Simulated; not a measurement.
# BH2+ (singlet): wave-function methods side by side, aug-cc-pVTZ, part 2 of 2

Gaussian basis; aug-cc-pVTZ, core rule «outside noble gas», up to 1 orbitals frozen. Earlier steps stand in the parts before.

### Step 7. CCSDT(Q) on UHF

Contents of in.yaml:

```yaml
crystal:
  periodic: [false, false, false]
  atoms:
    - {symbol: B, position_ang: [0.000000, 0.000000, -0.169375]}
    - {symbol: H, position_ang: [0.000000, 0.710556, 0.908347]}
    - {symbol: H, position_ang: [0.000000, -0.710556, 0.908347]}
basis:
  gaussian: {orbitals: aug-cc-pVTZ}
total_charge: 1
magnetization: {spin_polarized: true, initial_magnetization: 0}
correlation: {method: ccsdt_q, electrons: outside_noble_gas}
```

The run is started by

```
> dft run in.yaml --threads 1 --pin off --events-out ev --progress --plain --max-ram 2393MiB
```

What it wrote, cut to the lines that bear on the results:

```text
Functional definition: HF
  name "HF"
  cite "Fock, Z. Phys. 61, 126 (1930) doi:10.1007/BF01340294"
  parent pbe
[...]
1068 factors; integrals over basis functions are off by at most 2.0e-7 eV
[...]
mean field -688.99220274 eV, -25.3199964349 hartree, gradient 9.2e-7 eV, S^2 1.010074; 10 other end points of the search recorded, 0 dependent functions left out
determinant -688.99220274 eV, -25.3199964349 hartree, with singles and doubles -691.14110161 eV, -25.3989670120 hartree
determinant -687.75993172 eV, -25.2747113104 hartree, with singles and doubles -690.73732265 eV, -25.3841284089 hartree
determinant -685.91599286 eV, -25.2069478072 hartree, with singles and doubles -687.96762047 eV, -25.2823437309 hartree
determinant -688.99220274 eV, -25.3199964349 hartree, with singles and doubles -691.12606336 eV, -25.3984143666 hartree
determinant -687.75993172 eV, -25.2747113104 hartree, with singles and doubles -690.65767118 eV, -25.3812012713 hartree
1 core orbitals not correlated: weight in the atoms' cores, before any rotation towards them, 1.000 or more for the frozen orbitals, at most 0.000 for the correlated occupied ones
reference -688.99220274 eV, -25.3199964349 hartree; 2, 2 occupied and 89, 89 virtual orbitals, 1068 factors
second order -1.46556918 eV of doubles, -0.00000000 eV of singles
cycle   1  -1.75195486 eV  change   -2.9e-1 eV  update   4.9e-2
[...]
cycle  21  -2.51301670 eV  change    2.8e-7 eV  update   9.6e-8
perturbative correction -0.00926228 eV, -0.0003403825 hartree
WARN: in the space of 8 natural orbitals, full CI finds another state of this spin 0.214 eV below this run's state, or below the method's energy where it doesn't find this run's state
WARN: the results are in doubt because among natural orbitals full CI differs from the method by +1.346 eV
Total energy: -691.51448172 eV, -25.4126884778 hartree
In doubt: among natural orbitals full CI differs from the method by +1.346 eV
```

Run time: 2.2 min. Hardware: 1 thread of Arm Neoverse V1, shared host; peak memory 1.2 GiB.

From the report: ⟨S²⟩ of the determinant 1.010 (pure singlet: 0.00); correlation -2.5223 eV; T1 0.037; largest double amplitude 0.90. The determinant is far from a pure spin state, so its energy mixes those of several spin states (harmless only where they are near-degenerate, as at dissociation). Mind the lines of doubt at the end of the log.

### Step 8. CASSCF and MRCISD+Q, 4 electrons in 6 orbitals

in.yaml, as its differences from that of step 7:

```diff
@@ -9,3 +9,2 @@
 total_charge: 1
-magnetization: {spin_polarized: true, initial_magnetization: 0}
-correlation: {method: ccsdt_q, electrons: outside_noble_gas}
+correlation: {method: fic_mrcisd_q, electrons: outside_noble_gas, active_space: {window: {electrons: 4, orbitals: 6}, shells: [{species: B, l: s, shell: 2}, {species: B, l: p, shell: 2}, {species: H, l: s, shell: 1}]}}
```

The command is unchanged.

What it wrote, cut to the lines that bear on the results:

```text
Functional definition: HF
  name "HF"
  cite "Fock, Z. Phys. 61, 126 (1930) doi:10.1007/BF01340294"
  parent pbe
[...]
1068 factors; integrals over basis functions are off by at most 2.0e-7 eV
[...]
mean field -687.75993172 eV, -25.2747113104 hartree, gradient 3.3e-6 eV, S^2 0.000000; 0 other end points of the search recorded, 0 dependent functions left out; unrestricted orbitals would lower it
reference -687.75993172 eV, -25.2747113104 hartree; 3, 3 occupied and 89, 89 virtual orbitals, 1068 factors
state -689.69273248 eV, -25.3457404279 hartree
contracted CI cycle   1: correlation 0.00000000 eV, 0.0000000000 hartree, residual 9.43e0 eV
contracted CI cycle   2: correlation -0.96345250 eV, -0.0354062265 hartree, residual 2.18e0 eV
contracted CI cycle   3: correlation -1.01581977 eV, -0.0373306881 hartree, residual 5.58e-1 eV
contracted CI cycle   4: correlation -1.01933930 eV, -0.0374600285 hartree, residual 1.58e-1 eV
contracted CI cycle   5: correlation -1.01963448 eV, -0.0374708761 hartree, residual 4.91e-2 eV
contracted CI cycle   6: correlation -1.01966340 eV, -0.0374719388 hartree, residual 1.60e-2 eV
contracted CI cycle   7: correlation -1.01966646 eV, -0.0374720511 hartree, residual 4.84e-3 eV
contracted CI cycle   8: correlation -1.01966672 eV, -0.0374720609 hartree, residual 1.43e-3 eV
contracted CI cycle   9: correlation -1.01966674 eV, -0.0374720617 hartree, residual 3.92e-4 eV
state -689.69273248 eV, -25.3457404279 hartree; corrected -690.72965768 eV, -25.3838467265 hartree
Total energy: -690.72965768 eV, -25.3838467265 hartree
Checks for a lower state left out: starts, orbital_swaps
```

Wall time 3.8 s (1 thread of Arm Neoverse V1, shared host); peak memory 0.34 GiB.

From the report: 65 determinants; active occupations 1.94, 1.86, 0.13, 0.05, 0.01, 0.01.

### Step 9. CASSCF and NEVPT2, 4 electrons in 6 orbitals

Contents of in.yaml:

```yaml
crystal:
  periodic: [false, false, false]
  atoms:
    - {symbol: B, position_ang: [0.000000, 0.000000, -0.169375]}
    - {symbol: H, position_ang: [0.000000, 0.710556, 0.908347]}
    - {symbol: H, position_ang: [0.000000, -0.710556, 0.908347]}
basis:
  gaussian: {orbitals: aug-cc-pVTZ}
total_charge: 1
correlation: {method: sc_nevpt2, electrons: outside_noble_gas, active_space: {window: {electrons: 4, orbitals: 6}, shells: [{species: B, l: s, shell: 2}, {species: B, l: p, shell: 2}, {species: H, l: s, shell: 1}]}}
```

Same command.

What it wrote:

```text
Functional definition: HF
  name "HF"
  cite "Fock, Z. Phys. 61, 126 (1930) doi:10.1007/BF01340294"
  parent pbe
  exchange = exact_x
  correlation = 0
1068 factors; integrals over basis functions are off by at most 2.0e-7 eV
mean field evaluation 1: about -687.1246 eV, gradient 1.2e1 eV
mean field evaluation 2: about -687.1244 eV, gradient 1.2e1 eV
mean field evaluation 4: about -687.7421 eV, gradient 1.2e0 eV
mean field evaluation 8: about -687.7599 eV, gradient 1.2e-5 eV
mean field -687.75993172 eV, -25.2747113104 hartree, gradient 3.3e-6 eV, S^2 0.000000; 0 other end points of the search recorded, 0 dependent functions left out; unrestricted orbitals would lower it
reference -687.75993172 eV, -25.2747113104 hartree; 3, 3 occupied and 89, 89 virtual orbitals, 1068 factors
state -689.69273248 eV, -25.3457404279 hartree
state -689.69273248 eV, -25.3457404279 hartree; corrected -690.51316239 eV, -25.3758906712 hartree
Total energy: -690.51316239 eV, -25.3758906712 hartree
Checks for a lower state left out: starts, orbital_swaps
```

It took 1.8 s on 1 thread of Arm Neoverse V1, shared host.

From the report: 65 determinants; active occupations 1.94, 1.86, 0.13, 0.05, 0.01, 0.01.

### Step 10. Full CI

Contents of in.yaml:

```yaml
crystal:
  periodic: [false, false, false]
  atoms:
    - {symbol: B, position_ang: [0.000000, 0.000000, -0.169375]}
    - {symbol: H, position_ang: [0.000000, 0.710556, 0.908347]}
    - {symbol: H, position_ang: [0.000000, -0.710556, 0.908347]}
basis:
  gaussian: {orbitals: aug-cc-pVTZ}
total_charge: 1
correlation: {method: fci, electrons: outside_noble_gas}
```

Same command.

What it wrote, cut to the lines that bear on the results:

```text
Functional definition: HF
  name "HF"
  cite "Fock, Z. Phys. 61, 126 (1930) doi:10.1007/BF01340294"
  parent pbe
[...]
1068 factors; integrals over basis functions are off by at most 2.0e-7 eV
[...]
mean field -687.75993172 eV, -25.2747113104 hartree, gradient 3.3e-6 eV, S^2 0.000000; 0 other end points of the search recorded, 0 dependent functions left out; unrestricted orbitals would lower it
[...]
unrestricted determinant -688.99220272 eV, -25.3199964342 hartree, S^2 1.0101
1 core orbitals not correlated: weight in the atoms' cores, before any rotation towards them, 1.000 or more for the frozen orbitals, at most 0.000 for the correlated occupied ones
reference -687.75993172 eV, -25.2747113104 hartree; 2, 2 occupied and 89, 89 virtual orbitals, 1068 factors
state -690.73259525 eV, -25.3839546800 hartree
Total energy: -690.73259525 eV, -25.3839546800 hartree
```

Wall time 54 s (1 thread of Arm Neoverse V1, shared host); peak memory 0.71 GiB.

From the report: 4,240,449 determinants, symmetry A1.

### Step 11. Natural occupations

Natural occupations of the FCI state about the gap (report; correlated orbitals 1 to 10): 1.937, 1.832, 0.138, 0.046, 0.014, 0.009, 0.006, 0.006, 0.004, 0.002. The count of effectively unpaired electrons, Σ n²(2 − n)², is 0.19; a single determinant of this spin has 0.

### Step 12. All levels against the top one

The yardstick is full CI for this spin, exact in this basis with these frozen cores. Rows without a time come out of other runs: HF, MP2 and CCSD of CCSD(T), CCSDT of CCSDT(Q), CASSCF and MRCISD of the multireference runs. The times of RCCSD(T) include forces.

Differences are taken before rounding.

| method | energy from the lowest RHF (meV) | from FCI (meV) | time |
| --- | --- | --- | --- |
| RHF | 0.0 | +2972.7 |  |
| RMP2 | -2221.3 | +751.4 |  |
| RCCSD | -2897.7 | +74.9 |  |
| RCCSD(T) | -2957.0 | +15.7 | 7 s |
| BCCD(T) | -2956.5 | +16.1 | 3 s |
| RCCSDT | -2971.9 | +0.8 |  |
| RCCSDT(Q) | -2972.8 | -0.2 | 21 s |
| CASSCF valence | -1932.8 | +1039.9 |  |
| NEVPT2 valence | -2753.2 | +219.4 | 1.8 s |
| MRCISD valence | -2952.5 | +20.2 |  |
| MRCISD+Q valence | -2969.7 | +2.9 | 3.8 s |
| FCI | -2972.7 | 0 | 54 s |

Among the levels timed on like hardware and quicker than the yardstick, those that no quicker one beats, quickest first: NEVPT2 valence (1.8 s, +219.4 meV); BCCD(T) (3 s, +16.1 meV); MRCISD+Q valence (3.8 s, +2.9 meV); RCCSDT(Q) (21 s, -0.2 meV).

Left out of the table: UHF, UMP2, UCCSD, UCCSD(T), UCCSDT, UCCSDT(Q) (another determinant or state than the rows shown).

### Step 13. Results

The summary covers parts 1 to 2.

```
                         quantity                                                                   value
         FCI below the RHF energy                                                              -2.9727 eV
                    RMP2 from FCI                                                              +751.4 meV
                   RCCSD from FCI                                                               +74.9 meV
                RCCSD(T) from FCI                                                               +15.7 meV
               RCCSDT(Q) from FCI                                                                -0.2 meV
          NEVPT2 valence from FCI                                                              +219.4 meV
        MRCISD+Q valence from FCI                                                                +2.9 meV
levels within 1 kcal/mol (43 meV)  RCCSD(T), BCCD(T), RCCSDT, RCCSDT(Q), MRCISD valence, MRCISD+Q valence
                    T1 diagnostic                                                                   0.017
   effectively unpaired electrons                                                                    0.19
```

What this shows: RCCSD(T) misses by +15.7 meV, 0.5 % of the correlation energy. One determinant dominates. Of the multireference levels listed MRCISD+Q valence comes nearest in total energy (+2.9 meV), which doesn't show that its space is the better one. These misses are within one basis, not against nature.

For cost: RCCSDT(Q) gets within 0.2 meV in 21 s, where FCI took 54 s; the quickest level in the cost chart, NEVPT2 valence, takes 1.8 s and misses by 219.4 meV.
